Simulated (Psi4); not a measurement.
# C3H2N2 (SMILES N#CCC#N): HF/3-21G

Aim: the energy change on altering one bond length of C3H2N2 at HF/3-21G, from 2 runs. 

The calculation is run with Psi4 1.11.

**The experiment to reproduce.**

NIST CCCBDB quotes, for the gas: dipole moment 3.73 D.

The runs below are set against these values where they give the same quantity.

## 1. The system as given

C3H2N2: 7 atoms, total charge 0, spin state singlet. SMILES: `N#CCC#N`. Geometry: relaxed at PBE0-D4/def2-TZVP.

Bond lengths: N1–C2 1.147 Å, C2–C3 1.458 Å, C3–C4 1.458 Å, C4–N5 1.147 Å, C3–H6 1.094 Å, C3–H7 1.094 Å. Angles: N1–C2–C3 178.6°, C2–C3–C4 112.8°, C3–C4–N5 178.6°, C2–C3–H6 109.1°, C2–C3–H7 109.1°, C4–C3–H6 109.1°, C4–C3–H7 109.1°, H6–C3–H7 107.4°.

## 2. The energy at HF/3-21G

The input, c3h2n2.in:

```
memory 2200 mb

molecule molecule1 {
  0 1
  N     -0.585650    -2.221530     0.657900
  C     -0.391150    -1.105540     0.475580
  C     -0.162590     0.319800     0.272420
  C      0.648110     0.600020    -0.906290
  N      1.284310     0.847250    -1.828590
  H      0.334090     0.732850     1.155760
  H     -1.127130     0.827150     0.173200
  symmetry c1
}

set basis 3-21G
set puream true
set e_convergence 1e-09
set d_convergence 1e-08
set scf_type pk

e, wfn = energy("scf", return_wfn=True)
oeprop(wfn, "MAYER_INDICES", "DIPOLE", "QUADRUPOLE")
```

Started as:

```
$ psi4 -n 1 c3h2n2.in c3h2n2.out
```

c3h2n2.out:

```text
[...]
  Running in c1 symmetry.
[...]
  Nuclear repulsion =  125.494772489757111
[...]
  Multiplicity = 1
[...]
  Nalpha       = 17
  Nbeta        = 17
[...]
    Number of basis functions: 49
[...]
   @RHF iter   1:  -222.22925213486067   -1.13254e+00   1.10940e-02 DIIS/ADIIS
[...]
   @RHF iter  13:  -222.39267569495851   -1.70530e-13   2.71401e-09 DIIS
[...]
    Orbital Energies [Eh]
    ---------------------
    Doubly Occupied:
       1A    -15.537146     2A    -15.537040     3A    -11.294763
       4A    -11.255982     5A    -11.255244     6A     -1.282064
       7A     -1.273208     8A     -1.114101     9A     -0.786187
      10A     -0.725902    11A     -0.694268    12A     -0.579320
      13A     -0.574330    14A     -0.510150    15A     -0.504438
      16A     -0.493365    17A     -0.479651
[...]
  @RHF Final Energy:  -222.39267569495851
   => Energetics <=
    Nuclear Repulsion Energy =            125.4947724897571106
    One-Electron Energy =                -547.9805772616374497
    Two-Electron Energy =                 200.0931290769218265
    Total Energy =                       -222.3926756949585126
[...]
 Multipole Moments:
 ------------------------------------------------------------------------------------
     Multipole            Electronic (a.u.)      Nuclear  (a.u.)        Total (a.u.)
 ------------------------------------------------------------------------------------
 L = 1.  Multiply by 2.5417464519 to convert [e a0] to [Debye]
 Dipole X            :          0.4812762           -1.0318886           -0.5506124
 Dipole Y            :         -0.9467741            2.0298453            1.0830711
 Dipole Z            :         -0.8065931            1.7292235            0.9226303
 Magnitude           :                                                    1.5256028
 L = 2.  Multiply by 1.3450342976 to convert [e a0^2] to [Debye ang]
 Quadrupole XX       :        -87.6155064           65.3327056          -22.2828008
 Quadrupole XY       :        -81.8260632           78.1841978           -3.6418654
[...]
```

Run time: 2.5 s. Hardware: 1 thread of Intel Xeon Platinum 8259CL at 2.50GHz (Skylake/Cascade Lake), shared host; peak memory 0.19 GiB.

## 3. The distorted shape, same level

The input, job.dat:

```
memory 2.2 GB

molecule m {
  0 1
  N     -0.991019    -2.361647     1.247282
  C     -0.796519    -1.245657     1.064962
  C     -0.567959     0.179683     0.861802
  C      0.648110     0.600020    -0.906290
  N      1.284310     0.847250    -1.828590
  H     -0.071279     0.592733     1.745142
  H     -1.532499     0.687033     0.762582
  symmetry c1
  no_reorient
  no_com
}

set globals {
  basis         3-21G
  puream        true
  e_convergence 1e-09
  d_convergence 1e-08
  scf_type      pk
}

result, w = energy("hf", return_wfn=True)
```

Started as:

```
$ psi4 job.dat job.out -n 1
```

job.out:

```text
[...]
  Running in c1 symmetry.
[...]
  Nuclear repulsion =  113.799789361846280
[...]
  Multiplicity = 1
[...]
  Nalpha       = 17
  Nbeta        = 17
[...]
    Number of basis functions: 49
[...]
   @RHF iter   1:  -222.10406730862138   -1.65951e+00   1.11348e-02 DIIS/ADIIS
[...]
   @RHF iter  14:  -222.26910605178585   -1.22213e-12   6.10920e-09 DIIS
[...]
    Orbital Energies [Eh]
    ---------------------
    Doubly Occupied:
       1A    -15.563898     2A    -15.506022     3A    -11.366453
       4A    -11.276094     5A    -11.247588     6A     -1.298433
       7A     -1.245889     8A     -1.082144     9A     -0.750593
      10A     -0.695695    11A     -0.622865    12A     -0.596313
      13A     -0.549559    14A     -0.514102    15A     -0.482521
      16A     -0.476695    17A     -0.476386
[...]
  @RHF Final Energy:  -222.26910605178585
   => Energetics <=
    Nuclear Repulsion Energy =            113.7997893618462797
    One-Electron Energy =                -524.6352907756179320
    Two-Electron Energy =                 188.5663953619858262
    Total Energy =                       -222.2691060517858546
[...]
 Multipole Moments:
 ------------------------------------------------------------------------------------
     Multipole            Electronic (a.u.)      Nuclear  (a.u.)        Total (a.u.)
 ------------------------------------------------------------------------------------
 L = 1.  Multiply by 2.5417464519 to convert [e a0] to [Debye]
 Dipole X            :          6.2759524           -7.2734595           -0.9975071
 Dipole Y            :         23.6640008          -22.8973145            0.7666864
 Dipole Z            :         -7.0629586            8.6198194            1.5568608
 Magnitude           :                                                    2.0016603
[...]
```

Run time: 2.5 s. Hardware: 1 thread of Intel Xeon Platinum 8259CL at 2.50GHz (Skylake/Cascade Lake), shared host; peak memory 0.19 GiB.

## 4. What came out

At HF/3-21G:

```
                                                         quantity          value
                                        first shape: total energy  -222.39268 Eh
                                       first shape: dipole moment         3.88 D
                                         first shape: HOMO energy      -13.05 eV
                                         first shape: LUMO energy        4.38 eV
                                       first shape: HOMO–LUMO gap       17.43 eV
                                    distorted shape: total energy  -222.26911 Eh
                                   distorted shape: dipole moment         5.09 D
                                     distorted shape: HOMO energy      -12.96 eV
                                     distorted shape: LUMO energy        0.25 eV
                                   distorted shape: HOMO–LUMO gap       13.22 eV
energy change with the C3–C4 bond stretched from 1.458 to 2.187 Å       3.363 eV
```

In words: With the C3–C4 bond stretched from 1.458 to 2.187 Å the energy rises by 3.36 eV (78 kcal/mol). The first shape isn't relaxed at this level, so the change isn't measured from a minimum. Experiment gives 3.73 D for the dipole moment (NIST CCCBDB), so the computed value is 0.15 D (4 %) too high.
